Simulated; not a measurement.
According to DFT-r²SCAN with PAW potentials, BN in the zinc blende structure (F-43m) relaxes to a = 3.609 Å. B has 4 nearest neighbours from 1.56 Å (tetrahedral); N has 4 nearest neighbours from 1.56 Å (tetrahedral). Against the elements it lies at -1.31 eV/atom, with no fitted shifts.

The Kohn–Sham gap is 4.99 eV (indirect). The valence maximum lies at Γ and the conduction minimum at X (3 equivalent valleys). HSE06 on the same cell gives 5.79 eV. The electron mass is 0.29, 0.29, 0.87 mₑ (principal values).

The bulk modulus is 391 GPa. The relaxed-ion elastic constants in GPa are C11 = 824, C12 = 175, C44 = 467. The elastic constants imply a Debye temperature near 1940 K. Perturbation theory gives ε∞ = 4.46. Letting the ions move raises it to ε0 = 6.94. Born charges are B +1.98, N -1.98 e. The phonon dispersion is stable (no imaginary branch). Without the LO–TO term the highest mode at Γ lies at 1042 cm⁻¹. Bader charges are B +2.25, N -2.25 e.

Measured, for comparison: gap (eV) 6.20 [room temperature; 300 K; as given in arXiv:1206.3780] against 4.99; HSE06 5.79; a (Å) 3.593 [static lattice; 0 K; as given in Tamar Goldzak, Xiao Wang, Hong-Zhou Ye et al., The Journal of Chemical Physics (2022), arXiv:2208.04865] against 3.609; B₀ (GPa) 410 [static lattice; 0 K; as given in Daniel Mejia-Rodriguez, S. B. Trickey, Physical review. B. (2018), arXiv:1807.09216] against 391. The calculation is for a static lattice.

The r²SCAN relaxation kept the symmetry of its start. The references are the lowest solids computed at this level, not always the standard phases (solids in place of the gases).

Potentials: the earlier of the program's two PAW sets. The files were generated under PBE; for other functionals the program regenerates the frozen cores, and for LDA and PBEsol the local potential too.
